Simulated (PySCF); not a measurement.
# 2-methylpentane: electronic excitations at several levels of theory, part 2 of 2

PySCF 2.14.0. Atoms count from 0.

## Step 6: Ultraviolet spectrum: B3LYP/def2-SVPD

Job settings and geometry (Å):

```
{"job": {"kind": "uv", "xc": "B3LYP", "basis": "def2-SVPD", "ip": true}, "charge": 0, "multiplicity": 1}
C      2.726254    -0.667877    -0.180165
C      1.368410    -0.585512     0.499336
C      0.374004     0.283026    -0.259682
C     -0.986487     0.471940     0.414633
C     -1.827284     1.487422    -0.351419
C     -1.744946    -0.841335     0.577633
H      2.639892    -1.095405    -1.192258
H      3.428786    -1.297174     0.387237
H      3.182856     0.329701    -0.284775
H      1.488266    -0.186372     1.522538
H      0.961377    -1.603431     0.620743
H      0.215392    -0.138852    -1.270524
H      0.826348     1.278181    -0.421496
H     -0.800269     0.882246     1.425677
H     -2.796731     1.661680     0.141028
H     -1.312279     2.457325    -0.434892
H     -2.033766     1.131854    -1.374963
H     -1.192562    -1.568034     1.191641
H     -2.721451    -0.677788     1.059659
H     -1.933406    -1.307438    -0.404542
```

Level: TDDFT B3LYP/def2-SVPD, vertical, gas phase, core orbitals frozen in the response.

Output:

```text
coarse grid: 15200 points
cycle   1  E = -236.8097699835  dE =  1.398e-01  |g| = 4.897e-01  |ddm| = 6.925e+00
cycle   2  E = -236.7747237926  dE =  3.505e-02  |g| = 6.129e-01  |ddm| = 1.707e+00
cycle   3  E = -236.8791876774  dE = -1.045e-01  |g| = 3.452e-02  |ddm| = 9.127e-01
cycle   4  E = -236.8793668813  dE = -1.792e-04  |g| = 2.237e-02  |ddm| = 1.147e-01
cycle   5  E = -236.8794876800  dE = -1.208e-04  |g| = 4.219e-03  |ddm| = 3.961e-02
cycle   6  E = -236.8794918895  dE = -4.210e-06  |g| = 7.740e-04  |ddm| = 1.036e-02
final grid: 142456 points
cycle   7  E = -236.9287449202  dE = -6.473e-05  |g| = 6.432e-03  |ddm| = 2.148e-01
cycle   8  E = -236.9287386776  dE =  6.243e-06  |g| = 8.024e-03  |ddm| = 2.546e-02
cycle   9  E = -236.9287561369  dE = -1.746e-05  |g| = 2.898e-04  |ddm| = 1.232e-02
cycle  10  E = -236.9287561508  dE = -1.390e-08  |g| = 1.901e-04  |ddm| = 1.035e-03
cycle  11  E = -236.9287561597  dE = -8.860e-09  |g| = 2.824e-05  |ddm| = 3.375e-04
cycle  12  E = -236.9287561599  dE = -1.934e-10  |g| = 5.012e-06  |ddm| = 7.589e-05
converged SCF energy = -236.9287561599

Static polarisability (au): isotropic 77.216, principal 68.657 75.123 87.869

Singlet excitations
state   eV       nm        f      main configurations
  1   8.1872    151.4   0.02870   H->L 0.98
  2   8.3199    149.0   0.02808   H-2->L 0.69, H-1->L 0.28
  3   8.3489    148.5   0.00551   H-1->L 0.67, H-2->L 0.28
  4   8.6208    143.8   0.00661   H->L+1 0.52, H-3->L 0.33, H-2->L+1 0.10
  5   8.6937    142.6   0.00711   H->L+1 0.36, H-3->L 0.30, H-2->L+1 0.21
  6   8.7839    141.1   0.02289   H-1->L+1 0.76
  7   8.8242    140.5   0.01404   H->L+2 0.86
  8   8.9040    139.2   0.00563   H-2->L+1 0.46, H-3->L 0.28, H->L+3 0.12
  9   8.9238    138.9   0.00022   H->L+3 0.73, H-2->L+1 0.11
 10   8.9387    138.7   0.01937   H-1->L+2 0.52, H-2->L+2 0.34, H-2->L+3 0.09

Triplet excitations (Tamm-Dancoff, eV): 8.0486 8.1354 8.1704 8.4407
Vertical ionisation energy (delta-SCF) = 10.5509 eV
```

Wall time 8.1 min (1 thread of Arm Neoverse N1, shared host); peak memory 1 GiB.

In short: HOMO -8.57 eV, LUMO 0.50 eV; lowest singlet 8.19 eV.

## Step 7: Excited states and response: PBE0/def2-SVPD

The job, as its differences from that of step 6:

```diff
@@ -1,2 +1,2 @@
-{"job": {"kind": "uv", "xc": "B3LYP", "basis": "def2-SVPD", "ip": true}, "charge": 0, "multiplicity": 1}
+{"job": {"kind": "uv", "xc": "PBE0", "basis": "def2-SVPD", "ip": true}, "charge": 0, "multiplicity": 1}
 C      2.726254    -0.667877    -0.180165
```

Method: TDDFT PBE0/def2-SVPD, vertical, gas phase, core orbitals frozen in the response.

Output:

```text
coarse grid: 15200 points
cycle   1  E = -236.5375874912  dE =  1.735e-01  |g| = 4.217e-01  |ddm| = 6.145e+00
cycle   2  E = -236.5252681588  dE =  1.232e-02  |g| = 4.845e-01  |ddm| = 1.421e+00
cycle   3  E = -236.5895730216  dE = -6.430e-02  |g| = 2.682e-02  |ddm| = 7.075e-01
cycle   4  E = -236.5896715211  dE = -9.850e-05  |g| = 1.838e-02  |ddm| = 8.530e-02
cycle   5  E = -236.5897533224  dE = -8.180e-05  |g| = 3.048e-03  |ddm| = 3.324e-02
cycle   6  E = -236.5897555189  dE = -2.197e-06  |g| = 5.689e-04  |ddm| = 7.585e-03
final grid: 142456 points
cycle   7  E = -236.6263883122  dE = -5.903e-05  |g| = 8.918e-03  |ddm| = 1.963e-01
cycle   8  E = -236.6263810481  dE =  7.264e-06  |g| = 1.034e-02  |ddm| = 3.384e-02
cycle   9  E = -236.6264099066  dE = -2.886e-05  |g| = 4.209e-04  |ddm| = 1.558e-02
cycle  10  E = -236.6264099420  dE = -3.531e-08  |g| = 2.145e-04  |ddm| = 1.315e-03
cycle  11  E = -236.6264099531  dE = -1.115e-08  |g| = 3.400e-05  |ddm| = 4.254e-04
cycle  12  E = -236.6264099534  dE = -2.765e-10  |g| = 7.595e-06  |ddm| = 1.014e-04
converged SCF energy = -236.6264099534

Static polarisability (au): isotropic 76.600, principal 67.992 74.514 87.293

Singlet excitations
state   eV       nm        f      main configurations
  1   8.4341    147.0   0.02344   H->L 0.95
  2   8.5552    144.9   0.03143   H-2->L 0.87
  3   8.5752    144.6   0.00820   H-1->L 0.86
  4   8.8591    140.0   0.01186   H-3->L 0.46, H->L+1 0.35, H-2->L+1 0.13
  5   8.9617    138.3   0.00612   H->L+1 0.43, H-1->L+1 0.24, H-3->L 0.15
  6   9.0529    137.0   0.02191   H-1->L+1 0.50, H-2->L+1 0.17, H->L+2 0.12
  7   9.0860    136.5   0.03089   H->L+2 0.79
  8   9.1754    135.1   0.00802   H->L+3 0.51, H-1->L+2 0.15, H-2->L+1 0.09
  9   9.1869    135.0   0.02327   H-2->L+2 0.50, H-1->L+2 0.35, H-2->L+3 0.10
 10   9.2051    134.7   0.00377   H-2->L+1 0.35, H-3->L 0.25, H->L+3 0.23

Triplet excitations (Tamm-Dancoff, eV): 8.2291 8.3175 8.3803 8.6163
Vertical ionisation energy (delta-SCF) = 10.5698 eV
```

Run time: 7.9 min. Hardware: 1 thread of Arm Neoverse N1, shared host; peak memory 0.92 GiB.

In short: HOMO -8.76 eV, LUMO 0.80 eV; lowest singlet 8.43 eV.

## Step 8: TDDFT and polarisability: BHandHLYP/def2-SVPD

The job, as its differences from that of step 7:

```diff
@@ -1,2 +1,2 @@
-{"job": {"kind": "uv", "xc": "PBE0", "basis": "def2-SVPD", "ip": true}, "charge": 0, "multiplicity": 1}
+{"job": {"kind": "uv", "xc": "BHandHLYP", "basis": "def2-SVPD", "ip": true}, "charge": 0, "multiplicity": 1}
 C      2.726254    -0.667877    -0.180165
```

Method: TDDFT BHandHLYP/def2-SVPD, vertical, gas phase, core orbitals frozen in the response.

Output:

```text
coarse grid: 15200 points
cycle   1  E = -236.6935270554  dE =  3.696e-01  |g| = 3.210e-01  |ddm| = 6.128e+00
cycle   2  E = -236.7134660254  dE = -1.994e-02  |g| = 2.128e-01  |ddm| = 1.016e+00
cycle   3  E = -236.7253752699  dE = -1.191e-02  |g| = 3.991e-02  |ddm| = 4.031e-01
cycle   4  E = -236.7258142102  dE = -4.389e-04  |g| = 9.392e-03  |ddm| = 8.816e-02
cycle   5  E = -236.7258355269  dE = -2.132e-05  |g| = 1.618e-03  |ddm| = 1.881e-02
cycle   6  E = -236.7258361950  dE = -6.681e-07  |g| = 3.761e-04  |ddm| = 3.877e-03
final grid: 142456 points
cycle   7  E = -236.7589799887  dE = -3.002e-05  |g| = 3.078e-03  |ddm| = 1.190e-01
cycle   8  E = -236.7589808504  dE = -8.617e-07  |g| = 2.551e-03  |ddm| = 1.454e-02
cycle   9  E = -236.7589825898  dE = -1.739e-06  |g| = 1.399e-04  |ddm| = 4.263e-03
cycle  10  E = -236.7589825947  dE = -4.808e-09  |g| = 8.248e-05  |ddm| = 6.547e-04
cycle  11  E = -236.7589825964  dE = -1.703e-09  |g| = 9.253e-06  |ddm| = 1.613e-04
cycle  12  E = -236.7589825964  dE = -2.592e-11  |g| = 2.381e-06  |ddm| = 2.812e-05
converged SCF energy = -236.7589825964

Static polarisability (au): isotropic 74.623, principal 66.647 72.649 84.571

Singlet excitations
state   eV       nm        f      main configurations
  1   9.0482    137.0   0.02686   H->L 0.83
  2   9.1651    135.3   0.03242   H-2->L 0.56, H-1->L 0.20
  3   9.2063    134.7   0.00687   H-1->L 0.58, H-2->L 0.23
  4   9.4391    131.4   0.02238   H-3->L 0.50, H-2->L+1 0.20, H->L+1 0.10
  5   9.5609    129.7   0.00622   H->L+1 0.48, H-1->L+1 0.21, H-4->L 0.11
  6   9.6980    127.8   0.03184   H->L+2 0.49, H-1->L+1 0.17
  7   9.7428    127.3   0.01906   H->L+2 0.28, H-1->L+1 0.23, H->L+1 0.14
  8   9.8021    126.5   0.01644   H->L+3 0.50, H-2->L+2 0.23
  9   9.8460    125.9   0.02739   H-1->L+2 0.50, H->L+3 0.17
 10   9.8709    125.6   0.16239   H-2->L+2 0.48, H-1->L+2 0.21, H->L+3 0.10

Triplet excitations (Tamm-Dancoff, eV): 8.7876 8.8634 8.9598 9.1240
Vertical ionisation energy (delta-SCF) = 10.8934 eV
```

It took 8.2 min on 1 thread of Arm Neoverse N1, shared host; peak memory 0.94 GiB.

In short: HOMO -10.08 eV, LUMO 1.29 eV; lowest singlet 9.05 eV.

## Step 9: Side by side: electronic excitations

Excitations and ground-state properties, with basis size and wall time:

```
                run  lowest singlet (eV)  brightest (eV)      f  gap (eV)  α (Å³)  μ (D)  functions     time
       HF/def2-SVPD                10.13           10.94  0.209     14.93   10.68   0.13        232  1.7 min
      LDA/def2-SVPD                 7.46            8.13  0.036      7.43   12.00   0.14        232  5.1 min
      PBE/def2-SVPD                 7.54            8.04  0.026      7.50   11.77   0.14        232  7.2 min
    B3LYP/def2-SVPD                 8.19            8.19  0.029      9.07   11.44   0.14        232  8.1 min
     PBE0/def2-SVPD                 8.43            8.56  0.031      9.56   11.35   0.13        232  7.9 min
BHandHLYP/def2-SVPD                 9.05            9.87  0.162     11.36   11.06   0.13        232  8.2 min
```

Measured dipole: 0.00 D (unstated (gas or solution; conformer average); Muller, Mokrushina, Arlt, J. Chem. Eng. Data 57 (2012) 1231, supporting information).

## Step 10: Results

This closing draws on all 2 parts.

| quantity | value |
| --- | --- |
| point group | C1 |
| rotational constants (main isotopes) | 6.65, 1.72, 1.48 GHz |
| lowest singlet (HF/def2-SVPD) | 10.13 eV (122 nm), f = 0.015 |
| brightest single state of those computed | state 8, 10.94 eV, f = 0.209 |
| lowest triplet | 9.41 eV |
| vertical ionisation energy (ΔSCF) | 10.53 eV |
| range of the lowest singlet | 7.46 to 10.13 eV |

What this shows: Single values in the summary come from the first run of each kind that ended normally (HF/def2-SVPD), which need not be the best level. The start was shaken at random, so part of the energy gained undoes that. Relaxing lowered the energy by 1.075 eV in 9 steps; the close pair that moved most is C2–C3, from 1.407 to 1.530 Å. No frequency check was run at this level, so the end point may be a saddle. The lowest singlet, at 10.13 eV, is HOMO−2→LUMO 0.25, HOMO→LUMO 0.24 and is weak; of the 10 states computed, the strongest absorption comes from state 8 at 10.94 eV (the last state computed is bright too, and its partners may lie past the list). The lowest triplet lies 0.72 eV below the lowest singlet (triplets in Tamm-Dancoff, singlets in full TDDFT). At HF/def2-SVPD, the highest states lie near or above the ionisation energy, where they hang on the basis. The orbital energy would give 12.10 eV for ionisation, ΔSCF gives 10.53 eV. The dipole moment, 0.13 D, compares with 0.00 D measured (one conformer here). The lowest singlet runs from 7.46 eV (LDA/def2-SVPD) to 10.13 eV (HF/def2-SVPD), while the orbital gap spans 7.43 to 14.93 eV. The lowest state need not be the same one in every run. The runs solved for a few states only, so the brightest column depends on that window.
